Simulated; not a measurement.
In LDA (plane waves, PAW), Ca in the fcc (Cu type) structure (Fm-3m) relaxes to a = 5.336 Å. Ca has 12 nearest neighbours from 3.77 Å (cuboctahedral).

Electronic character: metallic (no gap).

Measured, for comparison: a (Å) 5.553 [static lattice; 0 K; as given in Gábor I. Csonka, John P. Perdew, Adrienn Ruzsinszky et al., Physical Review B (2009), arXiv:0903.4037] against 5.336. The calculation is for a static lattice.

The LDA relaxation kept the symmetry of its start.

Potentials: the earlier of the program's two PAW sets. The files were generated under PBE; for other functionals the program regenerates the frozen cores, and for LDA and PBEsol the local potential too.
